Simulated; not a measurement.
MgCO$_{3}$ in space group R-3c (No. 167; Mg on 6b, C on 6a, O on 18e), PBEsol in a plane-wave PAW code, all energies at zero smearing, with the estimated change up to a 700 eV cutoff added, with one set of potentials and settings (totals compare only within such a set). Cell of 10 atoms (2 Mg, 2 C, 6 O): -7688.418 eV.

```
element                            reference phase  E (eV/atom)
-------  -----------------------------------------  -----------
Mg                   P6_3/mmc, 2 atoms in the cell   -1912.0511
C                    P6_3/mmc, 4 atoms in the cell    -246.6950
O        C2/m, 4 atoms in the cell, spin-polarised    -558.3554
```

Formation energy per atom, worked out: (-7688.418 − 2×(-1912.0511) − 2×(-246.6950) − 6×(-558.3554))/10 = -2.079 eV/atom (-201 kJ per mol of atoms), at 0 K, without zero-point energy or fitted corrections.

Measured, for comparison: ΔH_f (eV/atom) -2.30 [room temperature; 298 K; as given in Tim J B Holland, Eleanor C R Green, Roger Powell, Journal of Petrology (2018), doi:10.1093/petrology/egy048] against -2.08. The calculation is for a static lattice.

The first step of the workflow began from a Materials Project structure, measured or hypothetical; the Crystallography Open Database files this formula in space group No. 167, but the cells were not matched. Its standing as an ambient phase is unchecked. The cell was relaxed with PBEsol under the symmetry of its start; its stability against distortions is not shown here. The references are the lowest solids computed at this level, not always the standard phases (solids in place of the gases).

Potentials: the later of the program's two PAW sets.
